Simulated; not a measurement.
Results of r²SCANh (PAW) for CsCl-type TlBr.

Run with plane-wave cutoff 520 eV, 6×6×6 k mesh, Fermi–Dirac smearing 0.01 eV, scalar-relativistic PAW data made under PBE.

Computed points:

```tsv
V (Å³/atom)	E − E_lowest (meV/atom)	P (GPa)
30.142	8.75	1.649
31.151	1.58	0.660
31.859	0.00	0.071
32.749	1.42	-0.565
33.547	5.48	-1.050
```

**Question.** What bulk modulus B0 and pressure derivative B′ does a third-order Birch–Murnaghan fit give?

**Answer.** V0 = 31.951 Å³/atom, B0 = 24.4 GPa, B′ = 5.1 (fit to the energies at full precision).

Measured, for comparison: equilibrium volume per atom 31.62 Å³/atom (temperature not stated, no zero-point or thermal correction; as tabulated in Du and Singh (2010), arXiv:1001.5458). Computed (rounded) less measured: equilibrium volume per atom +1.0 %.

Spin–orbit coupling is not included; it can shift volumes and moduli of such heavy elements.

Computed values are for the static lattice.

Cost on a shared machine: very roughly 16 core-minutes.

The program is an electronic-structure code.
